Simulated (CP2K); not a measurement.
# C5H6 (2-methyl-1-buten-3-yne) at B3LYP/def2-SVP

Aim: the energy change on altering one bond length of C5H6 (2-methyl-1-buten-3-yne) at B3LYP/def2-SVP, from 2 runs. 

The calculation is run with CP2K 2026.2.

**Experimental background.**

From NIST CCCBDB, for the gas: dipole moment 0.51 D.

The runs below are set against these values where they give the same quantity.

## Step 1: The molecule

C5H6 has 11 atoms, charge 0, and is taken as a singlet. SMILES: `C#CC(=C)C`. The coordinates come from a PBE0-D4/def2-TZVP relaxation.

Bond lengths: C1–C2 1.203 Å, C2–C3 1.426 Å, C3–C4 1.335 Å, C3–C5 1.500 Å, C1–H6 1.064 Å, C4–H7 1.084 Å, C4–H8 1.082 Å, C5–H9 1.093 Å, C5–H10 1.093 Å, C5–H11 1.090 Å. Some angles: C1–C2–C3 177.6°, C2–C3–C4 120.8°, C2–C3–C5 116.1°, C4–C3–C5 123.1°, C2–C1–H6 179.2°, C3–C4–H7 120.7°, C3–C4–H8 121.4°, C3–C5–H9 110.6°, C3–C5–H10 110.6°, C3–C5–H11 110.8°.

## Step 2: A single-point energy at B3LYP/def2-SVP

Input file qs.inp:

```
&GLOBAL
  PROJECT_NAME qs
  RUN_TYPE ENERGY
  PRINT_LEVEL MEDIUM
&END GLOBAL

&FORCE_EVAL
  METHOD QS
  &DFT
    BASIS_SET_FILE_NAME ./def2_svp.basis
    POTENTIAL_FILE_NAME POTENTIAL
    ! Quickstep
    &QS
      METHOD GAPW
      EPS_DEFAULT 1.0E-10
    &END QS
    ! plane-wave cutoff in Ry
    &MGRID
      CUTOFF 280
      REL_CUTOFF 50
      NGRIDS 4
    &END MGRID
    &POISSON
      PERIODIC NONE
      POISSON_SOLVER MULTIPOLE
    &END POISSON
    &SCF
      SCF_GUESS ATOMIC
      EPS_SCF 1.0E-07
      MAX_SCF 150
      ADDED_MOS 10
      &DIAGONALIZATION
        ALGORITHM STANDARD
      &END DIAGONALIZATION
      &MIXING
        METHOD DIRECT_P_MIXING
        ALPHA 0.4
      &END MIXING
    &END SCF
    ! functional
    &XC
      &XC_FUNCTIONAL
        &HYB_GGA_XC_B3LYP
        &END HYB_GGA_XC_B3LYP
      &END XC_FUNCTIONAL
      ! exact exchange
      &HF
        FRACTION 0.2
        &SCREENING
          EPS_SCHWARZ 1.0E-10
        &END SCREENING
        &MEMORY
          MAX_MEMORY 1050
        &END MEMORY
      &END HF
    &END XC
    &PRINT
      &MOMENTS
        PERIODIC F
        REFERENCE COM
        MAX_MOMENT 1
      &END MOMENTS
      &MO ON
        ENERGIES T
        OCCUPATION_NUMBERS T
        NDIGITS 6
        &EACH
          QS_SCF 0
        &END EACH
        ADD_LAST NUMERIC
      &END MO
      &LOWDIN ON
      &END LOWDIN
      &HIRSHFELD OFF
      &END HIRSHFELD
      &MO_MOLDEN ON
        NDIGITS 8
      &END MO_MOLDEN
    &END PRINT
  &END DFT
  ! atoms, cell and kinds
  &SUBSYS
    &CELL
      ABC 10.7 11.7 9.5
      PERIODIC NONE
    &END CELL
    &COORD
      UNIT bohr
      C     -2.5418706     3.3365004     1.9343237
      C     -1.4866475     1.5798110     0.9503433
      C     -0.1379500    -0.4495658    -0.1993661
      C     -1.3575792    -2.4745964    -1.0788446
      C      2.6767971    -0.1515560    -0.3456309
      H     -3.5014735     4.8768162     2.8007631
      H     -0.3305131    -4.0162349    -1.9524650
      H     -3.3926253    -2.6339003    -0.9459969
      H      3.4820094     0.0759670     1.5429614
      H      3.1722832     1.5401268    -1.4218299
      H      3.5415357    -1.7910824    -1.2455185
    &END COORD
    &TOPOLOGY
      &CENTER_COORDINATES
      &END CENTER_COORDINATES
    &END TOPOLOGY
    &KIND C
      BASIS_SET def2-SVP
      POTENTIAL ALL
      LEBEDEV_GRID 194
      RADIAL_GRID 100
    &END KIND
    &KIND H
      BASIS_SET def2-SVP
      POTENTIAL ALL
      LEBEDEV_GRID 194
      RADIAL_GRID 100
    &END KIND
  &END SUBSYS
&END FORCE_EVAL
```

Launch:

```sh
$ OMP_NUM_THREADS=1 cp2k.psmp -i qs.inp -o qs.out
```

Log:

```text
CP2K| version string:                                       CP2K version 2026.2
[...]
 GLOBAL| Method name                                                        CP2K
[...]
 GLOBAL| Run type                                                         ENERGY
[...]
 DFT| Spin restricted Kohn-Sham (RKS) calculation                            RKS
 DFT| Multiplicity                                                             1
[...]
 DFT| Charge                                                                   0
[...]
 FUNCTIONAL| HYB_GGA_XC_B3LYP:
[...]
 QS| Method:                                                                GAPW
[...]
 QS| Density cutoff [a.u.]:                                                140.0
[...]
 QS| Relative density cutoff [a.u.]:                                        25.0
[...]
                             - Atoms:                                         11
[...]
                             - Spherical basis functions:                    100
[...]
 Number of electrons:                                                         36
[...]
     1 P_Mix/Diag. 0.40E+00    4.2     0.56476683      -194.8902265891 -1.95E+02
[...]
    17 DIIS/Diag.  0.14E-06    1.7     0.00000007      -193.9128789535  5.68E-14
  *** SCF run converged in    17 steps ***
[...]
  Overlap energy of the core charge distribution:               0.00007593152938
  Self energy of the core charge distribution:               -154.02657684847242
  Core Hamiltonian energy:                                    -33.56498121978913
  Hartree energy:                                              62.96016841097035
  Exchange-correlation energy:                                 -9.96277966890173
  Hartree-Fock Exchange energy:                                -5.58680869951459
[...]
                     Mulliken Population Analysis
 #  Atom  Element  Kind  Atomic population                           Net charge
       1     C        1          6.424949                             -0.424949
       2     C        1          5.615740                              0.384260
       3     C        1          6.178047                             -0.178047
       4     C        1          5.983445                              0.016555
       5     C        1          5.887024                              0.112976
       6     H        2          0.996564                              0.003436
       7     H        2          0.989112                              0.010888
       8     H        2          0.983152                              0.016848
       9     H        2          0.972854                              0.027146
      10     H        2          0.972849                              0.027151
      11     H        2          0.996265                              0.003735
 # Total charge                             36.000000                  0.000000
[...]
  Dipole moment [Debye]
    X=  0.4614332E+00 Y= -0.1312477E+00 Z= -0.1154358E+00  Total=      0.4934288
 ENERGY| Total FORCE_EVAL ( QS ) energy [hartree]           -193.912878953483556
[...]
```

It took 33 s on 1 thread of Arm Neoverse V1, shared host; peak memory 0.66 GiB.

## Step 3: The distorted shape, same level

Input file molecule.xyz:

```xyz
11

C     -1.701933     2.302525     1.327786
C     -1.143533     1.372925     0.807086
C     -0.073000    -0.237900    -0.105500
C     -0.718400    -1.309500    -0.570900
C      1.416500    -0.080200    -0.182900
H     -2.209733     3.117625     1.786286
H     -0.174900    -2.125300    -1.033200
H     -1.795300    -1.393800    -0.500600
H      1.842600     0.040200     0.816500
H      1.678700     0.815000    -0.752400
H      1.874100    -0.947800    -0.659100
```

Input file job.inp:

```
&GLOBAL
 PROJECT job
 RUN_TYPE ENERGY
 PRINT_LEVEL MEDIUM
&END GLOBAL
&FORCE_EVAL
 METHOD Quickstep
 &DFT
  BASIS_SET_FILE_NAME ./def2_svp.basis
  POTENTIAL_FILE_NAME POTENTIAL
  CHARGE 0
  MULTIPLICITY 1
  &QS
   METHOD GAPW
   EPS_DEFAULT 1.0E-10
  &END QS
  &MGRID
   CUTOFF 280
   REL_CUTOFF 50
   NGRIDS 4
  &END MGRID
  &POISSON
   PERIODIC NONE
   POISSON_SOLVER MULTIPOLE
  &END POISSON
  &SCF
   SCF_GUESS ATOMIC
   EPS_SCF 1.0E-07
   MAX_SCF 100
   ADDED_MOS 3
   &DIAGONALIZATION
    ALGORITHM STANDARD
   &END DIAGONALIZATION
   &MIXING
    METHOD DIRECT_P_MIXING
    ALPHA 0.4
   &END MIXING
  &END SCF
  &XC
   &XC_FUNCTIONAL
    &HYB_GGA_XC_B3LYP
    &END HYB_GGA_XC_B3LYP
   &END XC_FUNCTIONAL
   &HF
    FRACTION 0.2
    &SCREENING
     EPS_SCHWARZ 1.0E-10
     SCREEN_ON_INITIAL_P F
    &END SCREENING
    &INTERACTION_POTENTIAL
     POTENTIAL_TYPE COULOMB
    &END INTERACTION_POTENTIAL
    &MEMORY
     MAX_MEMORY 1050
    &END MEMORY
   &END HF
  &END XC
  &PRINT
   &MOMENTS
    PERIODIC F
    REFERENCE COM
    MAX_MOMENT 1
   &END MOMENTS
   &MO ON
    ENERGIES T
    OCCUPATION_NUMBERS T
    NDIGITS 6
    &EACH
     QS_SCF 0
    &END EACH
    ADD_LAST NUMERIC
   &END MO
   &LOWDIN ON
   &END LOWDIN
   &HIRSHFELD OFF
   &END HIRSHFELD
  &END PRINT
 &END DFT
 &SUBSYS
  &CELL
   ABC [angstrom] 11.1 12.2 9.8
   PERIODIC NONE
  &END CELL
  &TOPOLOGY
   COORD_FILE_NAME molecule.xyz
   COORD_FILE_FORMAT XYZ
   &CENTER_COORDINATES
   &END CENTER_COORDINATES
  &END TOPOLOGY
  &KIND C
   BASIS_SET def2-SVP
   POTENTIAL ALL
   LEBEDEV_GRID 194
   RADIAL_GRID 100
  &END KIND
  &KIND H
   BASIS_SET def2-SVP
   POTENTIAL ALL
   LEBEDEV_GRID 194
   RADIAL_GRID 100
  &END KIND
 &END SUBSYS
&END FORCE_EVAL
```

Launch:

```sh
$ OMP_NUM_THREADS=1 cp2k.psmp -i job.inp -o job.out
```

Log:

```text
CP2K| version string:                                       CP2K version 2026.2
[...]
 GLOBAL| Method name                                                        CP2K
[...]
 GLOBAL| Run type                                                         ENERGY
[...]
 DFT| Spin restricted Kohn-Sham (RKS) calculation                            RKS
 DFT| Multiplicity                                                             1
[...]
 DFT| Charge                                                                   0
[...]
 FUNCTIONAL| HYB_GGA_XC_B3LYP:
[...]
 QS| Method:                                                                GAPW
[...]
 QS| Density cutoff [a.u.]:                                                140.0
[...]
 QS| Relative density cutoff [a.u.]:                                        25.0
[...]
                             - Atoms:                                         11
[...]
                             - Spherical basis functions:                    100
[...]
 Number of electrons:                                                         36
[...]
     1 P_Mix/Diag. 0.40E+00    4.2     0.55264693      -194.4472394949 -1.94E+02
[...]
    17 DIIS/Diag.  0.17E-06    1.9     0.00000009      -193.8018199363 -3.41E-13
  *** SCF run converged in    17 steps ***
[...]
  Overlap energy of the core charge distribution:               0.00007530081116
  Self energy of the core charge distribution:               -154.02657684847242
  Core Hamiltonian energy:                                    -34.07542924728575
  Hartree energy:                                              63.47451461225086
  Exchange-correlation energy:                                 -9.81231329413196
  Hartree-Fock Exchange energy:                                -5.54406803197966
[...]
                     Mulliken Population Analysis
 #  Atom  Element  Kind  Atomic population                           Net charge
       1     C        1          6.329759                             -0.329759
       2     C        1          5.856088                              0.143912
       3     C        1          6.082520                             -0.082520
       4     C        1          6.012396                             -0.012396
       5     C        1          5.925415                              0.074585
       6     H        2          0.997330                              0.002670
       7     H        2          0.959804                              0.040196
       8     H        2          0.952413                              0.047587
       9     H        2          0.955113                              0.044887
      10     H        2          0.954979                              0.045021
      11     H        2          0.974182                              0.025818
 # Total charge                             36.000000                 -0.000000
[...]
  Dipole moment [Debye]
    X=  0.1371377E+01 Y= -0.1396965E+01 Z= -0.8417028E+00  Total=      2.1308798
 ENERGY| Total FORCE_EVAL ( QS ) energy [hartree]           -193.801819936305037
[...]
```

Wall time 36 s (1 thread of Arm Neoverse V1, shared host); peak memory 0.75 GiB.

## Step 4: What came out

Level: B3LYP/def2-SVP.

| quantity | value |
| --- | --- |
| first shape: total energy | -193.91288 Eh |
| first shape: dipole moment | 0.49 D |
| first shape: HOMO energy | -6.66 eV |
| first shape: LUMO energy | -0.71 eV |
| first shape: HOMO–LUMO gap | 5.95 eV |
| distorted shape: total energy | -193.80182 Eh |
| distorted shape: dipole moment | 2.13 D |
| distorted shape: HOMO energy | -7.25 eV |
| distorted shape: LUMO energy | -1.57 eV |
| distorted shape: HOMO–LUMO gap | 5.68 eV |
| energy change with the C2–C3 bond stretched from 1.426 to 2.139 Å | 3.022 eV |

What this shows: With the C2–C3 bond stretched from 1.426 to 2.139 Å the energy rises by 3.02 eV (292 kJ/mol). The first shape isn't relaxed at this level, so the change isn't measured from a minimum. The measured dipole moment is 0.51 D (NIST CCCBDB); the computed value is 0.02 D (3 %) too low.
